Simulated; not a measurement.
# CH2+ (doublet): correlated methods under varied settings at angle H2–C1–H3 = 156.3°

Aim: run CH2+ (doublet) at one geometry under a spread of methods and options, and see what each costs and gives.

Computed with an electronic-structure code, Gaussian basis. Level: the settings change from run to run.

8 further runs of the same task are left out: 5 that didn't finish, 3 set aside as unsound or not needed.

**1. The system**

The geometry derives from a PBE0/def2-TZVP stationary point (not a proven minimum). One angle is set to the value named; bond lengths are kept.

3 atoms, charge 1, spin multiplicity 2.

Atoms are counted from 1 here; the program's logs count them from 0.

Bond lengths: C1–H2 1.094 Å, C1–H3 1.094 Å. Angles: H2–C1–H3 156.3°.

**2. BCCD(T) on ROHF/aug-cc-pVDZ**

Input file in.yaml:

```yaml
crystal:
  periodic: [false, false, false]
  atoms:
    - {symbol: C, position_ang: [-0.032273, 0.000000, 0.000000]}
    - {symbol: H, position_ang: [0.192285, 0.000000, -1.070232]}
    - {symbol: H, position_ang: [0.192285, 0.000000, 1.070232]}
basis:
  gaussian: {orbitals: aug-cc-pVDZ}
total_charge: 1
magnetization: {spin_polarized: false, initial_magnetization: 1}
correlation: {method: bccd_t, electrons: all}
output: {forces: true}
```

Started as:

```
$ dft run in.yaml --threads 1 --pin off --events-out ev --progress --plain --max-ram 2393MiB
```

The log of the run, cut to the lines that bear on the results:

```text
Functional definition: HF
  name "HF"
  cite "Fock, Z. Phys. 61, 126 (1930) doi:10.1007/BF01340294"
  parent pbe
[...]
406 factors; integrals over basis functions are off by at most 1.1e-3 eV
[...]
mean field -1049.42896013 eV, -38.5658029564 hartree, gradient 1.6e-6 eV, S^2 0.750000; 6 other end points of the search recorded, 0 dependent functions left out
[...]
determinant -1049.42896013 eV, -38.5658029564 hartree, with singles and doubles -1052.27155592 eV, -38.6702664248 hartree
determinant -1049.02331223 eV, -38.5508956708 hartree, with singles and doubles -1051.94126693 eV, -38.6581285284 hartree
determinant -1049.42896013 eV, -38.5658029564 hartree, with singles and doubles -1052.26258300 eV, -38.6699366760 hartree
determinant -1049.02331223 eV, -38.5508956708 hartree, with singles and doubles -1051.92846810 eV, -38.6576581799 hartree
reference -1049.42896013 eV, -38.5658029564 hartree; 4, 3 occupied and 37, 38 virtual orbitals, 406 factors
second order -2.19331554 eV of doubles, -0.06117162 eV of singles
cycle   1  -2.83485910 eV  change   -1.2e-3 eV  update   1.7e-3
[...]
cycle   9  -2.83389652 eV  change   -1.3e-7 eV  update   1.9e-7
perturbative correction -0.04063563 eV, -0.0014933319 hartree
[...]
Total energy: -1052.30349229 eV, -38.6714400646 hartree
Atom 0 at    -0.032273     0.000000     0.000000 Å, force    -0.755283     0.000000     0.000000 eV/Å
Atom 1 at     0.192285     0.000000    -1.070232 Å, force     0.377642    -0.000000    -0.355971 eV/Å
Atom 2 at     0.192285     0.000000     1.070232 Å, force     0.377642     0.000000     0.355971 eV/Å
Dipole moment:     0.072689    -0.000000    -0.000000 e Å
```

Run time: 3.1 s. Hardware: 1 thread of Arm Neoverse V2, shared host.

From the report: correlation -2.8745 eV; largest double amplitude 0.07.

**3. CCSDT(Q) on UHF/cc-pVDZ**

Input file in.yaml:

```yaml
crystal:
  periodic: [false, false, false]
  atoms:
    - {symbol: C, position_ang: [-0.032273, 0.000000, 0.000000]}
    - {symbol: H, position_ang: [0.192285, 0.000000, -1.070232]}
    - {symbol: H, position_ang: [0.192285, 0.000000, 1.070232]}
basis:
  gaussian: {orbitals: cc-pVDZ}
total_charge: 1
magnetization: {spin_polarized: true, initial_magnetization: 1}
hamiltonian: {pseudopotentials: {relativity: scalar}}
correlation: {method: ccsdt_q, electrons: valence}
accuracy: high
```

The command is unchanged.

The log of the run, cut to the lines that bear on the results:

```text
Functional definition: HF
  name "HF"
  cite "Fock, Z. Phys. 61, 126 (1930) doi:10.1007/BF01340294"
  parent pbe
[...]
444 factors; integrals over basis functions are off by at most 3.0e-9 eV
[...]
mean field -1049.89643977 eV, -38.5829825162 hartree, gradient 1.5e-8 eV, S^2 0.758281; 6 other end points of the search recorded, 0 dependent functions left out
determinant -1049.89643977 eV, -38.5829825162 hartree, with singles and doubles -1052.52961301 eV, -38.6797498480 hartree
determinant -1049.53002440 eV, -38.5695169996 hartree, with singles and doubles -1052.19827031 eV, -38.6675732283 hartree
determinant -1049.89643977 eV, -38.5829825162 hartree, with singles and doubles -1052.52670895 eV, -38.6796431257 hartree
determinant -1049.53002440 eV, -38.5695169996 hartree, with singles and doubles -1052.18971283 eV, -38.6672587466 hartree
1 core orbitals not correlated: weight in the atoms' cores, before any rotation towards them, 1.000 or more for the frozen orbitals, at most 0.000 for the correlated occupied ones
reference -1049.89643977 eV, -38.5829825162 hartree; 3, 2 occupied and 20, 21 virtual orbitals, 444 factors
second order -2.05357600 eV of doubles, -0.00000000 eV of singles
cycle   1  -2.46715198 eV  change   -4.1e-1 eV  update   4.2e-2
[...]
cycle  21  -2.67519863 eV  change   1.9e-10 eV  update  9.4e-11
perturbative correction -0.00083780 eV, -0.0000307884 hartree
Total energy: -1052.57247620 eV, -38.6813250410 hartree
Relativity: scalar
```

Run time: 2.2 s. Hardware: 1 thread of Arm Neoverse V2, shared host.

From the report: ⟨S²⟩ of the determinant 0.758 (pure doublet: 0.75); correlation -2.6760 eV; T1 0.008; largest double amplitude 0.07.

**4. CCSD/cc-pVTZ-DK**

Input file in.yaml:

```yaml
crystal:
  periodic: [false, false, false]
  atoms:
    - {symbol: C, position_ang: [-0.032273, 0.000000, 0.000000]}
    - {symbol: H, position_ang: [0.192285, 0.000000, -1.070232]}
    - {symbol: H, position_ang: [0.192285, 0.000000, 1.070232]}
basis:
  gaussian: {orbitals: cc-pVTZ-DK, fitting: {mean_field: def2-universal-jkfit}}
total_charge: 1
magnetization: {spin_polarized: true, initial_magnetization: 1}
hamiltonian: {xc: {name: r2SCAN}}
correlation: {method: ccsd, electrons: outside_noble_gas}
accuracy: high
output: {forces: true}
```

The command is unchanged.

The log of the run, cut to the lines that bear on the results:

```text
Functional definition: r2SCAN
  name "r2SCAN"
  cite "Furness, Kaplan, Ning, Perdew & Sun, J. Phys. Chem. Lett. 11, 8208 (2020) doi:10.1021/acs.jpclett.0c02405"
  cite "Furness, Kaplan, Ning, Perdew & Sun, J. Phys. Chem. Lett. 11, 9248 (2020) doi:10.1021/acs.jpclett.0c03077"
  parent r2scan
[...]
111 factors; integrals over basis functions are off by at most 9.9e-1 eV
[...]
mean field -1054.94922803 eV, -38.7686690600 hartree, gradient 8.0e-9 eV, S^2 0.755613; 2 other end points of the search recorded, 0 dependent functions left out
1 core orbitals not correlated: weight in the atoms' cores, before any rotation towards them, 1.000 or more for the frozen orbitals, at most 0.000 for the correlated occupied ones
reference -1050.10967011 eV, -38.5908185867 hartree; 3, 2 occupied and 54, 55 virtual orbitals, 111 factors
second order -2.64563540 eV of doubles, -0.04859141 eV of singles
cycle   1  -3.07671486 eV  change   -3.8e-1 eV  update   3.7e-2
[...]
cycle  20  -3.22043240 eV  change  -1.8e-10 eV  update  3.3e-10
[...]
Total energy: -1053.33010252 eV, -38.7091672947 hartree
Relativity: scalar
Atom 0 at    -0.032273     0.000000     0.000000 Å, force    -0.497395     0.000000     0.000000 eV/Å
Atom 1 at     0.192285     0.000000    -1.070232 Å, force     0.248698     0.000000     0.129149 eV/Å
Atom 2 at     0.192285     0.000000     1.070232 Å, force     0.248698    -0.000000    -0.129149 eV/Å
Dipole moment:     0.074764     0.000000     0.000000 e Å
```

Run time: 7.5 s. Hardware: 1 thread of Arm Neoverse V2, shared host; peak memory 0.26 GiB.

From the report: ⟨S²⟩ of the determinant 0.756 (pure doublet: 0.75); correlation -3.2204 eV; T1 0.008; largest double amplitude 0.07. The orbitals are Kohn-Sham ones, so correlation energy and T1 don't compare with those on Hartree-Fock orbitals.

**5. CASSCF(7,7)/6-31G***

Input file in.yaml:

```yaml
crystal:
  periodic: [false, false, false]
  atoms:
    - {symbol: C, position_ang: [-0.032273, 0.000000, 0.000000]}
    - {symbol: H, position_ang: [0.192285, 0.000000, -1.070232]}
    - {symbol: H, position_ang: [0.192285, 0.000000, 1.070232]}
basis:
  gaussian: {orbitals: "6-31G*"}
total_charge: 1
magnetization: {spin_polarized: false, initial_magnetization: 1}
correlation: {active_space: {window: {electrons: 7, orbitals: 7}}}
```

The command is unchanged.

The log of the run:

```text
Functional definition: HF
  name "HF"
  cite "Fock, Z. Phys. 61, 126 (1930) doi:10.1007/BF01340294"
  parent pbe
  exchange = exact_x
  correlation = 0
206 factors; integrals over basis functions are off by at most 7.9e-4 eV
mean field evaluation 1: about -1048.9547 eV, gradient 8.9e0 eV
mean field evaluation 2: about -1048.9553 eV, gradient 8.9e0 eV
mean field evaluation 4: about -1049.2627 eV, gradient 3.9e-1 eV
mean field evaluation 8: about -1049.2645 eV, gradient 2.7e-4 eV
mean field evaluation 16: about -1048.8557 eV, gradient 5.5e-4 eV
mean field evaluation 32: about -1049.0571 eV, gradient 1.8e0 eV
mean field -1049.26453523 eV, -38.5597604526 hartree, gradient 1.7e-6 eV, S^2 0.750000; 6 other end points of the search recorded, 0 dependent functions left out
reference -1049.26453523 eV, -38.5597604526 hartree; 4, 3 occupied and 15, 16 virtual orbitals, 206 factors
state -1050.52032806 eV, -38.6059099879 hartree
Total energy: -1050.52032806 eV, -38.6059099879 hartree
```

Run time: 5 s. Hardware: 1 thread of Arm Neoverse V2, shared host.

From the report: 1,225 determinants; active occupations 2.00, 1.98, 1.97, 1.00, 0.02, 0.01, 0.01.

**6. All runs side by side**

```
                                   level         correlated  functions  energy (eV)   time
             BCCD(T) on ROHF/aug-cc-pVDZ                all         41   -1052.3035  3.1 s
CCSDT(Q) on UHF/cc-pVDZ (relativity set)            valence         24   -1052.5725  2.2 s
    CCSD/cc-pVTZ-DK (on r2SCAN orbitals)  outside noble gas         58   -1053.3301  7.5 s
                      CASSCF(7,7)/6-31G*                            19   -1050.5203    5 s
```

**7. Outcome**

| quantity | value |
| --- | --- |
| runs | 4 |
| quickest | CCSDT(Q) on UHF/cc-pVDZ (relativity set), 2.2 s |
| slowest | CCSD/cc-pVTZ-DK (on r2SCAN orbitals), 7.5 s |

What this shows: Total energies in different bases, with other cores or another treatment of relativity can't be set against each other. CCSD/cc-pVTZ-DK (on r2SCAN orbitals) took 3 times as long as CCSDT(Q) on UHF/cc-pVDZ (relativity set); the jobs differ in more than the method.
